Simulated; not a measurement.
# CO2 with CH3F: structure and interaction energy, part 2 of 4

Gaussian basis. The steps go on from the part before.

## Step 8: wB97X-V/def2-TZVPPD

The inputs:

ab/in.yaml

```yaml
crystal:
  periodic: [false, false, false]
  atoms:
    - {symbol: O, position_ang: [-1.048620, -0.432671, -1.793233]}
    - {symbol: C, position_ang: [-0.039446, -0.104396, -2.256751]}
    - {symbol: O, position_ang: [0.957944, 0.219060, -2.742247]}
    - {symbol: C, position_ang: [-0.016968, 0.051116, 1.405967]}
    - {symbol: F, position_ang: [0.887374, 0.312394, 0.395039]}
    - {symbol: H, position_ang: [0.401744, -0.713039, 2.063637]}
    - {symbol: H, position_ang: [-0.948286, -0.303683, 0.961196]}
    - {symbol: H, position_ang: [-0.193741, 0.971218, 1.966292]}
basis:
  gaussian: {orbitals: "def2-TZVPPD.json"}
hamiltonian: {xc: {name: wB97X-V}}
```

a/in.yaml

```yaml
crystal:
  periodic: [false, false, false]
  atoms:
    - {symbol: O, position_ang: [-1.048620, -0.432671, -1.793233]}
    - {symbol: C, position_ang: [-0.039446, -0.104396, -2.256751]}
    - {symbol: O, position_ang: [0.957944, 0.219060, -2.742247]}
basis:
  gaussian:
    orbitals: "def2-TZVPPD.json"
    ghost_atoms:
      - {symbol: C, position_ang: [-0.016968, 0.051116, 1.405967]}
      - {symbol: F, position_ang: [0.887374, 0.312394, 0.395039]}
      - {symbol: H, position_ang: [0.401744, -0.713039, 2.063637]}
      - {symbol: H, position_ang: [-0.948286, -0.303683, 0.961196]}
      - {symbol: H, position_ang: [-0.193741, 0.971218, 1.966292]}
hamiltonian: {xc: {name: wB97X-V}}
```

b/in.yaml

```yaml
crystal:
  periodic: [false, false, false]
  atoms:
    - {symbol: C, position_ang: [-0.016968, 0.051116, 1.405967]}
    - {symbol: F, position_ang: [0.887374, 0.312394, 0.395039]}
    - {symbol: H, position_ang: [0.401744, -0.713039, 2.063637]}
    - {symbol: H, position_ang: [-0.948286, -0.303683, 0.961196]}
    - {symbol: H, position_ang: [-0.193741, 0.971218, 1.966292]}
basis:
  gaussian:
    orbitals: "def2-TZVPPD.json"
    ghost_atoms:
      - {symbol: O, position_ang: [-1.048620, -0.432671, -1.793233]}
      - {symbol: C, position_ang: [-0.039446, -0.104396, -2.256751]}
      - {symbol: O, position_ang: [0.957944, 0.219060, -2.742247]}
hamiltonian: {xc: {name: wB97X-V}}
```

Each run has its own folder and the same command.

Command:

```bash
$ dft run in.yaml --threads 4 --pin off --events-out ev --progress --plain --max-ram 9574MiB
```

Log of ab, shortened:

```text
Functional definition: wB97X-V
  name "wB97X-V"
  cite "Mardirossian & Head-Gordon, Phys. Chem. Chem. Phys. 16, 9904 (2014) doi:10.1039/C3CP54374A"
  cite "Becke, J. Chem. Phys. 107, 8554 (1997) doi:10.1063/1.475007"
  cite "Vydrov & Van Voorhis, J. Chem. Phys. 133, 244103 (2010) doi:10.1063/1.3521275"
[...]
      + integral(e_c_pw_opposite_spin*poly(b97_u_opposite, cos0, cos1)) + vv10(b, c)
1090 factors; their error is unknown
328 factors; integrals over basis functions are off by at most 3.1e-5 eV
[...]
mean field -8935.28442406 eV, -328.3656460308 hartree, gradient 2.6e-5 eV, S^2 0.000000; 0 other end points of the search recorded, 0 dependent functions left out
reference -8935.28442126 eV, -328.3656459279 hartree; 20, 20 occupied and 225, 225 virtual orbitals, 1090 factors
Total energy: -8935.28442126 eV, -328.3656459279 hartree
```

Output in a, shortened:

```text
[... 5 set-up lines as earlier in the session ...]
[...]
      + integral(e_c_pw_opposite_spin*poly(b97_u_opposite, cos0, cos1)) + vv10(b, c)
1046 factors; their error is unknown
326 factors; integrals over basis functions are off by at most 3.9e-5 eV
[...]
mean field -5132.21184079 eV, -188.6053064110 hartree, gradient 1.6e-5 eV, S^2 0.000000; 0 other end points of the search recorded, 0 dependent functions left out
reference -5132.21183862 eV, -188.6053063311 hartree; 11, 11 occupied and 234, 234 virtual orbitals, 1046 factors
Total energy: -5132.21183862 eV, -188.6053063311 hartree
```

Log of b, shortened:

```text
[... 5 set-up lines as earlier in the session ...]
[...]
      + integral(e_c_pw_opposite_spin*poly(b97_u_opposite, cos0, cos1)) + vv10(b, c)
1068 factors; their error is unknown
325 factors; integrals over basis functions are off by at most 3.8e-5 eV
[...]
mean field -3802.96893932 eV, -139.7565307750 hartree, gradient 7.2e-5 eV, S^2 0.000000; 0 other end points of the search recorded, 0 dependent functions left out
reference -3802.96893750 eV, -139.7565307083 hartree; 9, 9 occupied and 236, 236 virtual orbitals, 1068 factors
Total energy: -3802.96893750 eV, -139.7565307083 hartree
```

Wall times: 6 s (ab), 4.4 s (a), 4.2 s (b) on 4 threads of Arm Neoverse V1, shared host; peak memory 0.55 GiB.

E(ab) − E(a) − E(b) = -104 meV.

## Step 9: wB97M-V/def2-TZVPPD

Each input of step 8 (ab, a, b) changes in the same lines:

```diff
-hamiltonian: {xc: {name: wB97X-V}}
+hamiltonian: {xc: {name: wB97M-V}}
```

Each run has its own folder and the same command.

Command:

```bash
$ dft run in.yaml --threads 4 --pin off --events-out ev --progress --plain --max-ram 9574MiB
```

ab printed, shortened:

```text
Functional definition: wB97M-V
  name "wB97M-V"
  cite "Mardirossian & Head-Gordon, J. Chem. Phys. 144, 214110 (2016) doi:10.1063/1.4952647"
[... 2 set-up lines as earlier in the session ...]
  # Of w^i u^j: cxij and so on, Table III.
[...]
  gx(w, u) = 1 - cx + cx01*u + cx10*w
[...]
      + integral(e_c_pw_mod_opposite_spin*gos(b97_w_opposite, b97_u_opposite)) + vv10(b, c)
1090 factors; their error is unknown
328 factors; integrals over basis functions are off by at most 3.1e-5 eV
[...]
mean field -8935.60440933 eV, -328.3774052727 hartree, gradient 2.1e-5 eV, S^2 0.000000; 0 other end points of the search recorded, 0 dependent functions left out
reference -8935.60448026 eV, -328.3774078793 hartree; 20, 20 occupied and 225, 225 virtual orbitals, 1090 factors
Total energy: -8935.60448026 eV, -328.3774078793 hartree
```

Output in a, shortened:

```text
[... 5 set-up lines as earlier in the session ...]
  # Of w^i u^j: cxij and so on, Table III.
[...]
  gx(w, u) = 1 - cx + cx01*u + cx10*w
[...]
      + integral(e_c_pw_mod_opposite_spin*gos(b97_w_opposite, b97_u_opposite)) + vv10(b, c)
1046 factors; their error is unknown
326 factors; integrals over basis functions are off by at most 3.9e-5 eV
[...]
mean field -5132.72830846 eV, -188.6242862476 hartree, gradient 1.5e-5 eV, S^2 0.000000; 0 other end points of the search recorded, 0 dependent functions left out
reference -5132.72836456 eV, -188.6242883094 hartree; 11, 11 occupied and 234, 234 virtual orbitals, 1046 factors
Total energy: -5132.72836456 eV, -188.6242883094 hartree
```

Output in b, shortened:

```text
[... 5 set-up lines as earlier in the session ...]
  # Of w^i u^j: cxij and so on, Table III.
[...]
  gx(w, u) = 1 - cx + cx01*u + cx10*w
[...]
      + integral(e_c_pw_mod_opposite_spin*gos(b97_w_opposite, b97_u_opposite)) + vv10(b, c)
1068 factors; their error is unknown
325 factors; integrals over basis functions are off by at most 3.8e-5 eV
[...]
mean field -3802.77435896 eV, -139.7493800788 hartree, gradient 9.5e-6 eV, S^2 0.000000; 0 other end points of the search recorded, 0 dependent functions left out
reference -3802.77440522 eV, -139.7493817786 hartree; 9, 9 occupied and 236, 236 virtual orbitals, 1068 factors
Total energy: -3802.77440522 eV, -139.7493817786 hartree
```

Wall times: 7 s (ab), 5.5 s (a), 4.6 s (b) on 4 threads of Arm Neoverse V1, shared host; peak memory 0.57 GiB.

E(ab) − E(a) − E(b) = -102 meV.

## Step 10: B2PLYP/def2-TZVPPD

The same edit goes into each in.yaml of step 9 (ab, a, b):

```diff
-hamiltonian: {xc: {name: wB97M-V}}
+hamiltonian: {xc: {name: B2PLYP}}
```

One command serves all of them, each in its own folder.

Command:

```bash
$ dft run in.yaml --threads 4 --pin off --events-out ev --progress --plain --max-ram 9574MiB
```

ab printed, shortened:

```text
Functional definition: B2PLYP
  name "B2PLYP"
  cite "Grimme, J. Chem. Phys. 124, 034108 (2006) doi:10.1063/1.2148954"
[... 2 set-up lines as earlier in the session ...]
[...]
1489 factors; integrals over basis functions are off by at most 8.3e-4 eV
[...]
mean field -8923.36555929 eV, -327.9276358296 hartree, gradient 1.8e-6 eV, S^2 0.000000; 0 other end points of the search recorded, 0 dependent functions left out
5 core orbitals not correlated: weight in the atoms' cores, before any rotation towards them, 1.000 or more for the frozen orbitals, at most 0.000 for the correlated occupied ones
reference -8923.36573900 eV, -327.9276424336 hartree; 15, 15 occupied and 225, 225 virtual orbitals, 1489 factors
second order -34.20359604 eV of doubles, -0.00000000 eV of singles
Total energy: -8932.60070993 eV, -328.2670213556 hartree
```

a printed, shortened:

```text
[... 5 set-up lines as earlier in the session ...]
[...]
1487 factors; integrals over basis functions are off by at most 8.2e-4 eV
[...]
mean field -5125.35393973 eV, -188.3532831953 hartree, gradient 2.6e-6 eV, S^2 0.000000; 0 other end points of the search recorded, 0 dependent functions left out
3 core orbitals not correlated: weight in the atoms' cores, before any rotation towards them, 1.000 or more for the frozen orbitals, at most 0.000 for the correlated occupied ones
reference -5125.35407190 eV, -188.3532880527 hartree; 8, 8 occupied and 234, 234 virtual orbitals, 1487 factors
second order -20.08364995 eV of doubles, -0.00000000 eV of singles
Total energy: -5130.77665739 eV, -188.5525643938 hartree
```

Log of b, shortened:

```text
[... 5 set-up lines as earlier in the session ...]
[...]
1496 factors; integrals over basis functions are off by at most 8.3e-4 eV
[...]
mean field -3797.95859772 eV, -139.5724041174 hartree, gradient 3.7e-6 eV, S^2 0.000000; 0 other end points of the search recorded, 0 dependent functions left out
2 core orbitals not correlated: weight in the atoms' cores, before any rotation towards them, 1.000 or more for the frozen orbitals, at most 0.000 for the correlated occupied ones
reference -3797.95872452 eV, -139.5724087773 hartree; 7, 7 occupied and 236, 236 virtual orbitals, 1496 factors
second order -14.06973551 eV of doubles, -0.00000000 eV of singles
Total energy: -3801.75755311 eV, -139.7120131529 hartree
```

Wall times: 5.5 s (ab), 4 s (a), 3.7 s (b) on 4 threads of Arm Neoverse V1, shared host; peak memory 0.63 GiB.

E(ab) − E(a) − E(b) = -66 meV.

## Step 11: BLYP-D4/def2-TZVPPD

The same edit goes into each in.yaml of step 10 (ab, a, b):

```diff
-hamiltonian: {xc: {name: B2PLYP}}
+hamiltonian: {xc: {name: BLYP}, dispersion: d4}
```

The same command starts each run, in its folder.

Command:

```bash
$ dft run in.yaml --threads 4 --pin off --events-out ev --progress --plain --max-ram 9574MiB
```

Log of ab, shortened:

```text
Functional definition: BLYP
  name "BLYP"
[... 2 set-up lines as earlier in the session ...]
[...]
1090 factors; their error is unknown
[...]
mean field -8937.01629925 eV, -328.4292912703 hartree, gradient 7.1e-5 eV, S^2 0.000000; 0 other end points of the search recorded, 0 dependent functions left out
reference -8937.01670509 eV, -328.4293061844 hartree; 20, 20 occupied and 225, 225 virtual orbitals, 1090 factors
Total energy: -8937.21562296 eV, -328.4366162813 hartree
```

a printed, shortened:

```text
[... 4 set-up lines as earlier in the session ...]
[...]
1046 factors; their error is unknown
[...]
mean field -5133.55929957 eV, -188.6548246077 hartree, gradient 8.1e-6 eV, S^2 0.000000; 0 other end points of the search recorded, 0 dependent functions left out
reference -5133.55959862 eV, -188.6548355975 hartree; 11, 11 occupied and 234, 234 virtual orbitals, 1046 factors
Total energy: -5133.62278537 eV, -188.6571576678 hartree
```

b printed, shortened:

```text
[... 4 set-up lines as earlier in the session ...]
[...]
1068 factors; their error is unknown
[...]
mean field -3803.43956685 eV, -139.7738260178 hartree, gradient 5.9e-5 eV, S^2 0.000000; 0 other end points of the search recorded, 0 dependent functions left out
reference -3803.43986313 eV, -139.7738369060 hartree; 9, 9 occupied and 236, 236 virtual orbitals, 1068 factors
Total energy: -3803.50830105 eV, -139.7763519531 hartree
```

Times: 2.1 s (ab), 1.6 s (a), 1.5 s (b) on 4 threads of Arm Neoverse V1, shared host.

Interaction energy, ab − a − b: -85 meV.

## Step 12: revPBE-D4/def2-TZVPPD

The same edit goes into each in.yaml of step 11 (ab, a, b):

```diff
-hamiltonian: {xc: {name: BLYP}, dispersion: d4}
+hamiltonian: {xc: {name: revPBE}, dispersion: d4}
```

One command serves all of them, each in its own folder.

Command:

```bash
$ dft run in.yaml --threads 4 --pin off --events-out ev --progress --plain --max-ram 9574MiB
```

Output in ab, shortened:

```text
Functional definition: revPBE
  name "revPBE"
  cite "Zhang & Yang, Phys. Rev. Lett. 80, 890 (1998) doi:10.1103/PhysRevLett.80.890"
[... 1 set-up line as earlier in the session ...]
[...]
1090 factors; their error is unknown
[...]
mean field -8935.72662029 eV, -328.3818964426 hartree, gradient 8.3e-5 eV, S^2 0.000000; 0 other end points of the search recorded, 0 dependent functions left out
reference -8935.72669594 eV, -328.3818992226 hartree; 20, 20 occupied and 225, 225 virtual orbitals, 1090 factors
Total energy: -8936.03586824 eV, -328.3932610953 hartree
```

Output in a, shortened:

```text
[... 4 set-up lines as earlier in the session ...]
[...]
1046 factors; their error is unknown
[...]
mean field -5132.71153952 eV, -188.6236700005 hartree, gradient 4.8e-5 eV, S^2 0.000000; 0 other end points of the search recorded, 0 dependent functions left out
reference -5132.71159719 eV, -188.6236721199 hartree; 11, 11 occupied and 234, 234 virtual orbitals, 1046 factors
Total energy: -5132.81651767 eV, -188.6275278764 hartree
```

Log of b, shortened:

```text
[... 4 set-up lines as earlier in the session ...]
[...]
1068 factors; their error is unknown
[...]
mean field -3803.01713704 eV, -139.7583020084 hartree, gradient 7.9e-5 eV, S^2 0.000000; 0 other end points of the search recorded, 0 dependent functions left out
reference -3803.01718758 eV, -139.7583038658 hartree; 9, 9 occupied and 236, 236 virtual orbitals, 1068 factors
Total energy: -3803.14451467 eV, -139.7629830500 hartree
```

They took 2.1 s (ab), 1.5 s (a), 1.3 s (b) on 4 threads of Arm Neoverse V1, shared host.

Interaction energy, ab − a − b: -75 meV.

## Step 13: B97M-V/def2-TZVPPD

Each input of step 12 (ab, a, b) changes in the same lines:

```diff
-hamiltonian: {xc: {name: revPBE}, dispersion: d4}
+hamiltonian: {xc: {name: B97M-V}}
```

One command serves all of them, each in its own folder.

Command:

```bash
$ dft run in.yaml --threads 4 --pin off --events-out ev --progress --plain --max-ram 9574MiB
```

Log of ab, shortened:

```text
Functional definition: B97M-V
  name "B97M-V"
  cite "Mardirossian & Head-Gordon, J. Chem. Phys. 142, 074111 (2015) doi:10.1063/1.4907719"
[... 2 set-up lines as earlier in the session ...]
  # Of w^i u^j: cxij and so on, Table III.
[...]
  gx(w, u) = cx00 + cx01*u + cx02*u^2 + (cx10 + cx11*u)*w
[...]
  gos(w, u) = cos00 + cos01*u + cos03*u^3 + cos10*w + cos32*w^3*u^2
[...]
      + integral(e_c_pw_mod_opposite_spin*gos(b97_w_opposite, b97_u_opposite)) + vv10(b, c)
1090 factors; their error is unknown
[...]
mean field -8936.11994204 eV, -328.3963507503 hartree, gradient 4.0e-5 eV, S^2 0.000000; 0 other end points of the search recorded, 0 dependent functions left out
reference -8936.12002438 eV, -328.3963537761 hartree; 20, 20 occupied and 225, 225 virtual orbitals, 1090 factors
Total energy: -8936.12002438 eV, -328.3963537761 hartree
```

a printed, shortened:

```text
[... 5 set-up lines as earlier in the session ...]
  # Of w^i u^j: cxij and so on, Table III.
[...]
  gx(w, u) = cx00 + cx01*u + cx02*u^2 + (cx10 + cx11*u)*w
[...]
  gos(w, u) = cos00 + cos01*u + cos03*u^3 + cos10*w + cos32*w^3*u^2
[...]
      + integral(e_c_pw_mod_opposite_spin*gos(b97_w_opposite, b97_u_opposite)) + vv10(b, c)
1046 factors; their error is unknown
[...]
mean field -5132.82866370 eV, -188.6279742346 hartree, gradient 9.6e-6 eV, S^2 0.000000; 0 other end points of the search recorded, 0 dependent functions left out
reference -5132.82872658 eV, -188.6279765457 hartree; 11, 11 occupied and 234, 234 virtual orbitals, 1046 factors
Total energy: -5132.82872658 eV, -188.6279765457 hartree
```

Output in b, shortened:

```text
[... 5 set-up lines as earlier in the session ...]
  # Of w^i u^j: cxij and so on, Table III.
[...]
  gx(w, u) = cx00 + cx01*u + cx02*u^2 + (cx10 + cx11*u)*w
[...]
  gos(w, u) = cos00 + cos01*u + cos03*u^3 + cos10*w + cos32*w^3*u^2
[...]
      + integral(e_c_pw_mod_opposite_spin*gos(b97_w_opposite, b97_u_opposite)) + vv10(b, c)
1068 factors; their error is unknown
[...]
mean field -3803.19309621 eV, -139.7647683890 hartree, gradient 4.3e-5 eV, S^2 0.000000; 0 other end points of the search recorded, 0 dependent functions left out
reference -3803.19315028 eV, -139.7647703758 hartree; 9, 9 occupied and 236, 236 virtual orbitals, 1068 factors
Total energy: -3803.19315028 eV, -139.7647703758 hartree
```

Wall times: 7.5 s (ab), 4.8 s (a), 5 s (b) on 4 threads of Arm Neoverse V1, shared host.

E(ab) − E(a) − E(b) = -98 meV.

## Step 14: HSE06-D4/def2-TZVPPD

The same edit goes into each in.yaml of step 13 (ab, a, b):

```diff
-hamiltonian: {xc: {name: B97M-V}}
+hamiltonian: {xc: hse06, dispersion: d4}
```

Each run has its own folder and the same command.

Command:

```bash
$ dft run in.yaml --threads 4 --pin off --events-out ev --progress --plain --max-ram 9574MiB
```

Log of ab, shortened:

```text
Functional definition: HSE06
  name "HSE06"
  cite "Heyd, Scuseria & Ernzerhof, J. Chem. Phys. 118, 8207 (2003) doi:10.1063/1.1564060"
  cite "Krukau, Vydrov, Izmaylov & Scuseria, J. Chem. Phys. 125, 224106 (2006) doi:10.1063/1.2404663"
  cite "Heyd & Scuseria, J. Chem. Phys. 120, 7274 (2004) doi:10.1063/1.1668634"
  cite "Ernzerhof & Perdew, J. Chem. Phys. 109, 3313 (1998) doi:10.1063/1.476928"
[...]
1090 factors; their error is unknown
91 factors; integrals over basis functions are off by at most 1.2e-5 eV
[...]
mean field -8928.35790229 eV, -328.1111010507 hartree, gradient 4.7e-5 eV, S^2 0.000000; 0 other end points of the search recorded, 0 dependent functions left out
reference -8928.35795993 eV, -328.1111031691 hartree; 20, 20 occupied and 225, 225 virtual orbitals, 1090 factors
Total energy: -8928.42891662 eV, -328.1137107793 hartree
```

Log of a, shortened:

```text
[... 6 set-up lines as earlier in the session ...]
[...]
1046 factors; their error is unknown
90 factors; integrals over basis functions are off by at most 1.1e-5 eV
[...]
mean field -5128.23290278 eV, -188.4590831361 hartree, gradient 2.5e-5 eV, S^2 0.000000; 0 other end points of the search recorded, 0 dependent functions left out
reference -5128.23294660 eV, -188.4590847465 hartree; 11, 11 occupied and 234, 234 virtual orbitals, 1046 factors
Total energy: -5128.25281343 eV, -188.4598148389 hartree
```

Output in b, shortened:

```text
[... 6 set-up lines as earlier in the session ...]
[...]
1068 factors; their error is unknown
87 factors; integrals over basis functions are off by at most 1.5e-5 eV
[...]
mean field -3800.06277346 eV, -139.6497311498 hartree, gradient 7.8e-5 eV, S^2 0.000000; 0 other end points of the search recorded, 0 dependent functions left out
reference -3800.06281103 eV, -139.6497325303 hartree; 9, 9 occupied and 236, 236 virtual orbitals, 1068 factors
Total energy: -3800.08366346 eV, -139.6504988430 hartree
```

Times: 2.3 s (ab), 1.9 s (a), 1.8 s (b) on 4 threads of Arm Neoverse V1, shared host.

Interaction energy, ab − a − b: -92 meV.

## Step 15: CCSD(T)/def2-TZVPPD

The same edit goes into each in.yaml of step 14 (ab, a, b):

```diff
-hamiltonian: {xc: hse06, dispersion: d4}
+correlation: {method: ccsd_t}
```

One command serves all of them, each in its own folder.

Command:

```bash
$ dft run in.yaml --threads 4 --pin off --events-out ev --progress --plain --max-ram 9574MiB
```

Output in ab, shortened:

```text
Functional definition: HF
  name "HF"
  cite "Fock, Z. Phys. 61, 126 (1930) doi:10.1007/BF01340294"
[... 1 set-up line as earlier in the session ...]
[...]
1489 factors; integrals over basis functions are off by at most 8.3e-4 eV
[...]
mean field -8893.28583287 eV, -326.8222262724 hartree, gradient 3.2e-6 eV, S^2 0.000000; 0 other end points of the search recorded, 0 dependent functions left out
5 core orbitals not correlated: weight in the atoms' cores, before any rotation towards them, 1.000 or more for the frozen orbitals, at most 0.000 for the correlated occupied ones
reference -8893.28583287 eV, -326.8222262724 hartree; 15, 15 occupied and 225, 225 virtual orbitals, 1489 factors
second order -28.22374403 eV of doubles, -0.00000000 eV of singles
cycle   1  -27.52847977 eV  change    7.0e-1 eV  update   1.3e-1
[...]
cycle   9  -28.43114157 eV  change   -1.2e-5 eV  update   1.1e-5
perturbative correction -1.14781669 eV, -0.0421814853 hartree
Total energy: -8922.86479113 eV, -327.9092329390 hartree
```

Output in a, shortened:

```text
[... 4 set-up lines as earlier in the session ...]
[...]
1487 factors; integrals over basis functions are off by at most 8.2e-4 eV
[...]
mean field -5108.05388311 eV, -187.7175178411 hartree, gradient 1.2e-6 eV, S^2 0.000000; 0 other end points of the search recorded, 0 dependent functions left out
3 core orbitals not correlated: weight in the atoms' cores, before any rotation towards them, 1.000 or more for the frozen orbitals, at most 0.000 for the correlated occupied ones
reference -5108.05388311 eV, -187.7175178411 hartree; 8, 8 occupied and 234, 234 virtual orbitals, 1487 factors
second order -16.33729975 eV of doubles, -0.00000000 eV of singles
cycle   1  -15.50333627 eV  change    8.3e-1 eV  update   1.2e-1
[...]
cycle   9  -16.09833641 eV  change   -2.7e-6 eV  update   5.9e-6
perturbative correction -0.77230773 eV, -0.0283817856 hartree
Total energy: -5124.92452725 eV, -188.3375025779 hartree
```

Log of b, shortened:

```text
[... 4 set-up lines as earlier in the session ...]
[...]
1496 factors; integrals over basis functions are off by at most 8.3e-4 eV
[...]
mean field -3785.18750030 eV, -139.1030749438 hartree, gradient 1.2e-6 eV, S^2 0.000000; 0 other end points of the search recorded, 0 dependent functions left out
2 core orbitals not correlated: weight in the atoms' cores, before any rotation towards them, 1.000 or more for the frozen orbitals, at most 0.000 for the correlated occupied ones
reference -3785.18750030 eV, -139.1030749438 hartree; 7, 7 occupied and 236, 236 virtual orbitals, 1496 factors
second order -11.84548261 eV of doubles, -0.00000000 eV of singles
cycle   1  -11.98628882 eV  change   -1.4e-1 eV  update   6.7e-2
[...]
cycle   9  -12.29389715 eV  change   -1.0e-6 eV  update   5.0e-6
perturbative correction -0.36811108 eV, -0.0135278326 hartree
Total energy: -3797.84950853 eV, -139.5683951638 hartree
```

Times: 2.9 min (ab), 48 s (a), 46 s (b) on 4 threads of Arm Neoverse V1, shared host; peak memory 5.4 GiB.

Interaction energy, ab − a − b: -91 meV.

(Part 2 of 4 ends here.)
